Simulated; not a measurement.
# Skutterudite CoSb3, band gap

Reference value: 0.63 eV (measured, temperature not stated, not corrected to a static lattice; as tabulated in Kim et al. (2020), doi:10.1038/s41597-020-00723-8). Published gaps of CoSb3 scatter widely with the method and sample, some being far smaller, so differences and rankings hold for this value only.

```csv
level (code),value (eV)
LDA+SOC,(withheld)
PBE+SOC,0.21 (direct)
PBEsol+SOC,0.19 (direct)
r²SCAN+SOC,0.45 (direct)
HSE06+SOC,0.55 (indirect)
```

Q: What belongs in the gaps?

A: 
- LDA+SOC, value (eV): 0.11 (direct)

Differences against the reference: LDA+SOC -0.52 eV, PBE+SOC -0.42 eV, PBEsol+SOC -0.44 eV, r²SCAN+SOC -0.18 eV, HSE06+SOC -0.08 eV.

Once the reference is moved by up to 0.15 eV (a margin picked here for doubts on the reference and the settings, and for temperature and zero-point motion) and values within 0.03 eV count as equal, the nearest can be HSE06+SOC (-0.08 eV) or r²SCAN+SOC (-0.18 eV). Farthest from this reference: LDA+SOC (-0.52 eV). Against the much smaller gaps that some measurements give, the order would change.

Density-functional gaps are differences of (generalised) Kohn–Sham levels of a static lattice; semilocal ones lie below quasiparticle gaps as a rule. Measured gaps hold zero-point and thermal shifts unless a correction is named.  Values are at the measured cell (atoms relaxed with PBEsol). Cutoffs and k meshes differ between the levels. The HSE06 gap is read on a 4×4×4 mesh only, so band edges between its points could make it smaller. The program's density-functional and Hartree–Fock values are scalar-relativistic unless marked +SOC, with PAW data made under PBE.

Differences are worked out from the printed values.
